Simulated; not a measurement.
With plane-wave PAW PBE, Ga₂Se₃ in the monoclinic phase (Cc; Pearson symbol mS20) relaxes to a = 6.805 Å, b = 11.983 Å, c = 6.766 Å, β = 108.6°. Ga on 4a has 4 nearest neighbours from 2.38 Å (tetrahedral); Ga on 4a has 4 nearest neighbours from 2.37 Å (tetrahedral); Se on 4a has 3 nearest neighbours from 2.49 Å (trigonal pyramidal); Se on 4a has 2 nearest neighbours from 2.37 Å (bent). Against the elements it lies at -0.59 eV/atom, with no fitted shifts.

It is gapped at this level: 1.04 eV (direct). The valence maximum lies at Γ and the conduction minimum at Γ.

Measured, for comparison: gap (eV) 2.05 [compiled measured gap; temperature not stated; as given in Manish Kothakonda, Aaron D. Kaplan, Eric B. Isaacs et al., ACS Materials Au (2022), arXiv:2208.02841] against 1.04 (no spin–orbit coupling). The calculation is for a static lattice.

The first step of the workflow began from a Materials Project structure, measured or hypothetical; the Crystallography Open Database files this formula in space group No. 9, but the cells were not matched. Its standing as an ambient phase is unchecked. The cell was relaxed with PBE under the symmetry of its start; whether a distortion lowers the energy is not shown. The references are the lowest solids computed at this level, not always the standard phases. Spin–orbit coupling is left out wherever it is not named.

Potentials: the later of the program's two PAW sets.
